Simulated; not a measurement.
For zinc-blende AlSb, HSE06 (PAW) gives:

| Quantity | Result |
|---|---|
| elastic constant C11 | 87.2 GPa |
| elastic constant C44 | 41.4 GPa |
| Voigt–Reuss–Hill shear modulus | 32.8 GPa |

Task: What does Hartree–Fock (plane waves, PAW) give for the same quantities?

Result: 
- elastic constant C11: 101 GPa (rises by 16 %)
- elastic constant C44: 51.8 GPa (goes up by 25 %)
- Voigt–Reuss–Hill shear modulus: 41.9 GPa (goes up by 28 %)

For comparison: elastic constant C11 87.7 GPa (measured, temperature not stated, no zero-point or thermal correction; as tabulated in Oses et al. (2018), arXiv:1811.08464); elastic constant C44 40.8 GPa (measured, temperature not stated, not corrected to a static lattice; as tabulated in Oses et al. (2018), arXiv:1811.08464).

Changes are worked out from the printed values.

Unless a cell is named, each level is at its own relaxed cell (HSE06 29.35, Hartree–Fock 30.44 Å³/atom).

The program's density-functional and Hartree–Fock values are scalar-relativistic unless marked +SOC, with PAW data made under PBE.
